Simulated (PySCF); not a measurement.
# NaLi (lithium sodium) at wB97M-V/cc-pVTZ

What is the vertical ionisation energy of NaLi (lithium sodium) at wB97M-V/cc-pVTZ? Input form: a Python script.

Program for the calculation: PySCF 2.14.0.

4 further runs of the same task are left out: 4 set aside as unsound or not needed. Runs told in other sessions of the task aren't counted.

### Step 1. Starting point

The species is NaLi (2 atoms), meant as a singlet with charge 0. SMILES: `[Li][Na]`. The bond length is the measured one.

Bond lengths: Li1–Na2 2.810 Å.

### Step 2. A single-point energy at wB97M-V/cc-pVTZ

input.py

```python
from pyscf import gto, dft

system = gto.M(
    atom='''
Li     0.000000     0.000000     0.000000
Na     0.000000     0.000000     5.310130
''',
    verbose=4,
    charge=0,
    basis='cc-pvtz',
    unit='bohr',
    max_memory=1860,
)

mf = dft.RKS(system, xc='wb97m-v')
mf.conv_tol = 1e-10
mf.grids.level = 5
mf.nlcgrids.level = 1
mf.kernel()
if not mf.converged:
    mf = mf.newton().run(mf.mo_coeff, mf.mo_occ)

energy = mf.e_tot
print('Final energy', energy)
```

Started as:

```console
$ OMP_NUM_THREADS=1 python input.py
```

Standard output:

```text
PySCF version 2.14.0

[INPUT] num. atoms = 2
[INPUT] num. electrons = 14
[INPUT] charge = 0
[INPUT] spin (= nelec alpha-beta = 2S) = 0
[INPUT] symmetry False subgroup None
[INPUT] Mole.unit = bohr
[INPUT] Symbol           X                Y                Z      unit          X                Y                Z       unit  Magmom
[INPUT]  1 Li     0.000000000000   0.000000000000   0.000000000000 AA    0.000000000000   0.000000000000   0.000000000000 Bohr   0.0
[INPUT]  2 Na     0.000000000000   0.000000000000   2.809999783023 AA    0.000000000000   0.000000000000   5.310130000000 Bohr   0.0

nuclear repulsion = 6.21453712056014
number of shells = 18
number of NR pGTOs = 106
number of NR cGTOs = 64
basis = cc-pvtz
ecp = {}

******** <class 'pyscf.dft.rks.RKS'> ********
method = RKS
initial guess = minao
damping factor = 0
level_shift factor = 0
DIIS = <class 'pyscf.scf.diis.CDIIS'>
diis_start_cycle = 1
diis_space = 8
diis_damp = 0
SCF conv_tol = 1e-10
SCF conv_tol_grad = None
SCF max_cycles = 50
direct_scf = True
direct_scf_tol = 1e-13
XC library pyscf.dft.libxc version 7.0.0
    S. Lehtola, C. Steigemann, M. J.T. Oliveira, and M. A.L. Marques.,  SoftwareX 7, 1–5 (2018)
XC functionals = wb97m-v
radial grids:
    Treutler-Ahlrichs [JCP 102, 346 (1995); DOI:10.1063/1.469408] (M4) radial grids

becke partition: Becke, JCP 88, 2547 (1988); DOI:10.1063/1.454033
pruning grids: <function nwchem_prune>
grids dens level: 5
symmetrized grids: False
atomic radii adjust function: <function treutler_atomic_radii_adjust>
** Following is NLC and NLC Grids **
NLC functional = wb97m-v
radial grids:
    Treutler-Ahlrichs [JCP 102, 346 (1995); DOI:10.1063/1.469408] (M4) radial grids

becke partition: Becke, JCP 88, 2547 (1988); DOI:10.1063/1.454033
pruning grids: <function nwchem_prune>
grids dens level: 1
symmetrized grids: False
atomic radii adjust function: <function treutler_atomic_radii_adjust>
small_rho_cutoff = 0
Set gradient conv threshold to 1e-05
Initial guess from minao.
tot grids = 82176
tot grids = 11200
init E= -169.716340738916
  HOMO = -0.170761802513082  LUMO = -0.0387261096592577  gap/eV = 3.59287
cycle= 1 E= -169.767570210152  delta_E= -0.0512  |g|= 0.0286  |ddm|= 0.775
  HOMO = -0.18590787406731  LUMO = -0.013595625915765  gap/eV = 4.68886
cycle= 2 E= -169.767951784933  delta_E= -0.000382  |g|= 0.00544  |ddm|= 0.147
  HOMO = -0.184498064805636  LUMO = -0.0127325490663037  gap/eV = 4.67398
cycle= 3 E= -169.767973749139  delta_E= -2.2e-05  |g|= 0.0011  |ddm|= 0.0321
  HOMO = -0.184307752054174  LUMO = -0.0126298494416219  gap/eV = 4.67159
cycle= 4 E= -169.767975434259  delta_E= -1.69e-06  |g|= 0.00026  |ddm|= 0.0067
  HOMO = -0.184233625056075  LUMO = -0.0126061448092902  gap/eV = 4.67022
cycle= 5 E= -169.767975624546  delta_E= -1.9e-07  |g|= 5.64e-05  |ddm|= 0.00204
  HOMO = -0.184220090000289  LUMO = -0.0126010463809259  gap/eV = 4.66999
cycle= 6 E= -169.767975634783  delta_E= -1.02e-08  |g|= 9.99e-06  |ddm|= 0.000649
  HOMO = -0.184222487197988  LUMO = -0.0126019883958417  gap/eV = 4.67003
cycle= 7 E= -169.767975635026  delta_E= -2.42e-10  |g|= 1.32e-06  |ddm|= 0.000122
  HOMO = -0.184222274464958  LUMO = -0.012601755588928  gap/eV = 4.67003
cycle= 8 E= -169.767975635029  delta_E= -3.92e-12  |g|= 2.53e-07  |ddm|= 1.64e-05
  HOMO = -0.184222278828803  LUMO = -0.0126017332883785  gap/eV = 4.67003
Extra cycle  E= -169.76797563503  delta_E= -1.71e-13  |g|= 1.05e-07  |ddm|= 1.95e-06
converged SCF energy = -169.76797563503
Final energy -169.76797563502964
```

Run time: 10 s. Hardware: 1 thread of Arm Neoverse V2, shared host; peak memory 0.34 GiB.

### Step 3. The doublet cation at the same level

job.py

```python
from pyscf import gto, dft

mol = gto.M(
    atom='''
Li     0.000000     0.000000     0.000000
Na     0.000000     0.000000     5.310130
''',
    verbose=4,
    max_memory=1860,
    unit='bohr',
    spin=1,
    basis='cc-pvtz',
    charge=1,
)

ks = dft.UKS(mol)
ks.xc = 'wb97m-v'
ks.grids.level = 5
ks.nlcgrids.level = 1
ks.conv_tol = 1e-10
ks.kernel()
if not ks.converged:
    ks = ks.newton().run(ks.mo_coeff, ks.mo_occ)

e_tot = ks.e_tot
print('Final energy', e_tot)
```

Started as:

```console
$ OMP_NUM_THREADS=1 python job.py
```

Standard output:

```text
PySCF version 2.14.0

[INPUT] num. atoms = 2
[INPUT] num. electrons = 13
[INPUT] charge = 1
[INPUT] spin (= nelec alpha-beta = 2S) = 1
[INPUT] symmetry False subgroup None
[INPUT] Mole.unit = bohr
[INPUT] Symbol           X                Y                Z      unit          X                Y                Z       unit  Magmom
[INPUT]  1 Li     0.000000000000   0.000000000000   0.000000000000 AA    0.000000000000   0.000000000000   0.000000000000 Bohr   0.0
[INPUT]  2 Na     0.000000000000   0.000000000000   2.809999783023 AA    0.000000000000   0.000000000000   5.310130000000 Bohr   0.0

nuclear repulsion = 6.21453712056014
number of shells = 18
number of NR pGTOs = 106
number of NR cGTOs = 64
basis = cc-pvtz
ecp = {}

******** <class 'pyscf.dft.uks.UKS'> ********
method = UKS
initial guess = minao
damping factor = 0
level_shift factor = 0
DIIS = <class 'pyscf.scf.diis.CDIIS'>
diis_start_cycle = 1
diis_space = 8
diis_damp = 0
SCF conv_tol = 1e-10
SCF conv_tol_grad = None
SCF max_cycles = 50
direct_scf = True
direct_scf_tol = 1e-13
number electrons alpha = 7  beta = 6
XC library pyscf.dft.libxc version 7.0.0
    S. Lehtola, C. Steigemann, M. J.T. Oliveira, and M. A.L. Marques.,  SoftwareX 7, 1–5 (2018)
XC functionals = wb97m-v
radial grids:
    Treutler-Ahlrichs [JCP 102, 346 (1995); DOI:10.1063/1.469408] (M4) radial grids

becke partition: Becke, JCP 88, 2547 (1988); DOI:10.1063/1.454033
pruning grids: <function nwchem_prune>
grids dens level: 5
symmetrized grids: False
atomic radii adjust function: <function treutler_atomic_radii_adjust>
** Following is NLC and NLC Grids **
NLC functional = wb97m-v
radial grids:
    Treutler-Ahlrichs [JCP 102, 346 (1995); DOI:10.1063/1.469408] (M4) radial grids

becke partition: Becke, JCP 88, 2547 (1988); DOI:10.1063/1.454033
pruning grids: <function nwchem_prune>
grids dens level: 1
symmetrized grids: False
atomic radii adjust function: <function treutler_atomic_radii_adjust>
small_rho_cutoff = 0
Set gradient conv threshold to 1e-05
tot grids = 82176
tot grids = 11200
init E= -169.716340738916
[... the frontier-level lines of each cycle are left out ...]


cycle= 1 E= -169.560123527485  delta_E= 0.156  |g|= 0.0587  |ddm|= 0.628
cycle= 2 E= -169.571794374726  delta_E= -0.0117  |g|= 0.0215  |ddm|= 0.255
cycle= 3 E= -169.573035453683  delta_E= -0.00124  |g|= 0.00753  |ddm|= 0.0929
cycle= 4 E= -169.573319721544  delta_E= -0.000284  |g|= 0.00186  |ddm|= 0.0371
cycle= 5 E= -169.57333555718  delta_E= -1.58e-05  |g|= 0.000556  |ddm|= 0.00894
cycle= 6 E= -169.573337193806  delta_E= -1.64e-06  |g|= 0.000143  |ddm|= 0.00361
cycle= 7 E= -169.573337316312  delta_E= -1.23e-07  |g|= 4.6e-05  |ddm|= 0.00129
cycle= 8 E= -169.573337331421  delta_E= -1.51e-08  |g|= 1.35e-05  |ddm|= 0.000484
cycle= 9 E= -169.573337332763  delta_E= -1.34e-09  |g|= 1.38e-06  |ddm|= 0.000206
cycle= 10 E= -169.573337332772  delta_E= -8.58e-12  |g|= 1.49e-07  |ddm|= 1.74e-05
Extra cycle  E= -169.573337332771  delta_E= 5.68e-13  |g|= 4.56e-08  |ddm|= 8.28e-07
converged SCF energy = -169.573337332771  <S^2> = 0.7500878  2S+1 = 2.0000878
Final energy -169.57333733277136
```

Wall time 17 s (1 thread of Arm Neoverse V2, shared host); peak memory 0.35 GiB.

### Step 4. Results

Level: wB97M-V/cc-pVTZ.

| quantity | value |
| --- | --- |
| singlet NaLi: total energy | -169.76798 Eh |
| singlet NaLi: dipole moment | 0.04 D |
| singlet NaLi: HOMO energy | -5.01 eV |
| singlet NaLi: LUMO energy | -0.34 eV |
| singlet NaLi: HOMO–LUMO gap | 4.67 eV |
| doublet cation: total energy | -169.57334 Eh |
| doublet cation: HOMO energy (highest over α and β) | -10.51 eV |
| doublet cation: LUMO energy (lowest over α and β) | -4.47 eV |
| doublet cation: ⟨S²⟩ | 0.750 |
| vertical ionisation energy (to the doublet cation) | 5.296 eV |

In words: The vertical ionisation energy comes to 5.30 eV (122 kcal/mol). The negative HOMO energy of the first species, 5.01 eV, lies 0.28 eV below that difference.
